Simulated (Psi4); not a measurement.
# PBE/aug-cc-pVDZ run of C2H5F (SMILES CCF)

Aim: the energy change on altering one bond length of C2H5F at PBE/aug-cc-pVDZ, from 2 runs. 

Program for the calculation: Psi4 1.11.

1 further run of the same task is left out (set aside as unsound or not needed).

**The experiment to reproduce.**

NIST CCCBDB quotes, for the gas: dipole moment 1.96 D.

The runs below are set against these values where they give the same quantity.

## (1) Starting point

C2H5F: 8 atoms, total charge 0, spin state singlet. SMILES: `CCF`. The coordinates come from a PBE0-D4/def2-TZVP relaxation.

Bond lengths: C1–C2 1.504 Å, C2–F3 1.386 Å, C1–H4 1.093 Å, C1–H5 1.092 Å, C1–H6 1.091 Å, C2–H7 1.094 Å, C2–H8 1.094 Å. Some angles: C1–C2–F3 110.1°, C1–C2–H7 111.6°, C1–C2–H8 111.6°, F3–C2–H7 107.4°, F3–C2–H8 107.4°, C2–C1–H4 109.9°, C2–C1–H5 110.8°, C2–C1–H6 110.8°, H7–C2–H8 108.6°, H4–C1–H5 108.4°.

## (2) The energy at PBE/aug-cc-pVDZ

input.dat

```
memory 1600 mb

molecule mol {
  C     -0.81579477     1.07128574    -0.50002153
  C      0.71507237    -1.13213492     0.43558187
  F      3.14318146    -0.35224495     1.03273533
  H     -2.72857555     0.44862098    -0.96867361
  H      0.03514891     1.88689154    -2.19283820
  H     -0.94542998     2.53790219     0.94448512
  H      0.87683292    -2.61065664    -1.00117690
  H     -0.10639158    -1.95775627     2.14446121
  units bohr
  symmetry c1
}

set globals {
  basis aug-cc-pVDZ
  puream true
  e_convergence 1e-09
  d_convergence 1e-08
  scf_type pk
  dft_radial_points 99
  dft_spherical_points 590
}

e_tot, wfn = energy("pbe", return_wfn=True)
oeprop(wfn, "DIPOLE", "QUADRUPOLE", "WIBERG_LOWDIN_INDICES", title="PBE")
```

Started as:

```console
$ psi4 -n 1 input.dat output.dat
```

output.dat, shortened:

```text
[...]
  Running in c1 symmetry.
[...]
  Nuclear repulsion =   79.415969169576826
[...]
  Multiplicity = 1
[...]
  Nalpha       = 13
  Nbeta        = 13
[...]
    Number of basis functions: 114
[...]
   @RKS iter   1:  -178.44634363781205   -1.10085e-01   7.83912e-03 ADIIS/DIIS
[...]
   @RKS iter  11:  -178.87012867569200   -1.25056e-11   4.03011e-09 DIIS
[...]
    Orbital Energies [Eh]
    ---------------------
    Doubly Occupied:
       1A    -24.265486     2A     -9.966476     3A     -9.895477
       4A     -1.094363     5A     -0.698057     6A     -0.569947
       7A     -0.448345     8A     -0.443325     9A     -0.401639
      10A     -0.350603    11A     -0.348205    12A     -0.289738
      13A     -0.282392
[...]
  @RKS Final Energy:  -178.87012867569200
   => Energetics <=
    Nuclear Repulsion Energy =             79.4159691695768259
    One-Electron Energy =                -402.0766370702361883
    Two-Electron Energy =                 166.7399705134958481
    DFT Exchange-Correlation Energy =     -22.9494312885285083
    Empirical Dispersion Energy =           0.0000000000000000
    VV10 Nonlocal Energy =                  0.0000000000000000
    Total Energy =                       -178.8701286756920013
[...]
 Multipole Moments:
 ------------------------------------------------------------------------------------
     Multipole            Electronic (a.u.)      Nuclear  (a.u.)        Total (a.u.)
 ------------------------------------------------------------------------------------
 L = 1.  Multiply by 2.5417464519 to convert [e a0] to [Debye]
 Dipole X            :          4.6041481           -5.2858605           -0.6817123
 Dipole Y            :         -0.7514952            0.6205919           -0.1309033
 Dipole Z            :          1.5949858           -1.7809000           -0.1859142
 Magnitude           :                                                    0.7186316
 L = 2.  Multiply by 1.3450342976 to convert [e a0^2] to [Debye ang]
 Quadrupole XX       :        -97.6670016           82.4866904          -15.1803112
 Quadrupole XY       :         22.8658108          -22.7465654            0.1192455
[...]
```

Wall time 42 s (1 thread of AMD EPYC 7R43 (Zen 3), shared host); peak memory 0.69 GiB.

## (3) The distorted shape, same level

calc.py

```python
import psi4

psi4.set_memory(1600000000)
psi4.set_num_threads(1)
psi4.core.set_output_file('run.log', False)

m = psi4.geometry("""
0 1
C     -1.24123448     0.66351497     0.34632066
C      0.28963265    -1.53990569     1.28192406
F      2.71774175    -0.76001572     1.87907752
H     -3.15401526     0.04085021    -0.12233142
H      0.03514891     1.88689154    -2.19283820
H     -1.37086969     2.13013141     1.79082731
H      0.45139321    -3.01842741    -0.15483471
H     -0.53183129    -2.36552704     2.99080340
units au
symmetry c1
""")

psi4.set_options({
    'basis': 'aug-cc-pVDZ',
    'puream': True,
    'e_convergence': 1e-09,
    'd_convergence': 1e-08,
    'scf_type': 'pk',
    'dft_radial_points': 99,
    'dft_spherical_points': 590,
})

e, wfn = psi4.energy("pbe", return_wfn=True)
print(f'total energy {e:.8f} hartree = {e * 27.211386:.5f} eV')
for k, v in sorted(psi4.core.scalar_variables().items()):
    print(f'{k:45s} {v:18.10f}')
```

Started as:

```console
$ python calc.py
```

run.log, shortened:

```text
[...]
  Running in c1 symmetry.
[...]
  Nuclear repulsion =   77.849467966818921
[...]
  Multiplicity = 1
[...]
  Nalpha       = 13
  Nbeta        = 13
[...]
    Number of basis functions: 114
[...]
   @RKS iter   1:  -178.29362434112926   -6.65577e-02   8.19789e-03 ADIIS/DIIS
[...]
   @RKS iter  12:  -178.80199524561459   -6.48015e-12   4.69777e-09 DIIS
[...]
    Orbital Energies [Eh]
    ---------------------
    Doubly Occupied:
       1A    -24.268522     2A     -9.974399     3A     -9.936166
       4A     -1.097424     5A     -0.696728     6A     -0.563838
       7A     -0.452319     8A     -0.442471     9A     -0.404687
      10A     -0.356253    11A     -0.308943    12A     -0.294290
      13A     -0.273965
[...]
  @RKS Final Energy:  -178.80199524561459
   => Energetics <=
    Nuclear Repulsion Energy =             77.8494679668189207
    One-Electron Energy =                -398.8674032000030820
    Two-Electron Energy =                 165.0318558340754294
    DFT Exchange-Correlation Energy =     -22.8159158465058596
    Empirical Dispersion Energy =           0.0000000000000000
    VV10 Nonlocal Energy =                  0.0000000000000000
    Total Energy =                       -178.8019952456145916
[...]
 Multipole Moments:
 ------------------------------------------------------------------------------------
     Multipole            Electronic (a.u.)      Nuclear  (a.u.)        Total (a.u.)
 ------------------------------------------------------------------------------------
 L = 1.  Multiply by 2.5417464519 to convert [e a0] to [Debye]
 Dipole X            :          4.3658084           -5.0924891           -0.7266806
 Dipole Y            :         -1.0573573            0.8059324           -0.2514249
 Dipole Z            :          2.1611984           -2.1655805           -0.0043821
 Magnitude           :                                                    0.7689593
[...]
```

The script printed:

```text
total energy -178.80199525 hartree = -4865.45011 eV
CURRENT ENERGY                                   -178.8019952456
CURRENT REFERENCE ENERGY                         -178.8019952456
DD SOLVATION ENERGY                                 0.0000000000
DFT FUNCTIONAL TOTAL ENERGY                      -178.8019952456
DFT TOTAL ENERGY                                 -178.8019952456
DFT VV10 ENERGY                                     0.0000000000
DFT XC ENERGY                                     -22.8159158465
GRID ELECTRONS ALPHA                               12.9999999615
GRID ELECTRONS BETA                                12.9999999615
GRID ELECTRONS TOTAL                               25.9999999230
NUCLEAR REPULSION ENERGY                           77.8494679668
ONE-ELECTRON ENERGY                              -398.8674032000
PCM POLARIZATION ENERGY                             0.0000000000
PE ENERGY                                           0.0000000000
SCF ITERATION ENERGY                             -178.8019952456
SCF ITERATIONS                                     12.0000000000
SCF TOTAL ENERGY                                 -178.8019952456
TWO-ELECTRON ENERGY                               165.0318558341
XC GRID RADIAL POINTS                              99.0000000000
XC GRID SPHERICAL POINTS                          590.0000000000
XC GRID TOTAL POINTS                           448149.0000000000
```

Wall time 42 s (1 thread of AMD EPYC 7R43 (Zen 3), shared host); peak memory 0.67 GiB.

## (4) Summary of results

At PBE/aug-cc-pVDZ:

| quantity | value |
| --- | --- |
| first shape: total energy | -178.87013 Eh |
| first shape: dipole moment | 1.83 D |
| first shape: HOMO energy | -7.68 eV |
| first shape: LUMO energy | -0.46 eV |
| first shape: HOMO–LUMO gap | 7.22 eV |
| distorted shape: total energy | -178.80200 Eh |
| distorted shape: dipole moment | 1.95 D |
| distorted shape: HOMO energy | -7.45 eV |
| distorted shape: LUMO energy | -1.52 eV |
| distorted shape: HOMO–LUMO gap | 5.94 eV |
| energy change with the C1–H5 bond stretched from 1.092 to 1.637 Å | 1.854 eV |

With the C1–H5 bond stretched from 1.092 to 1.637 Å the energy rises by 1.85 eV (179 kJ/mol). The first shape isn't relaxed at this level, so the change isn't measured from a minimum. Experiment gives 1.96 D for the dipole moment (NIST CCCBDB), so the computed value is 0.13 D (7 %) too low.
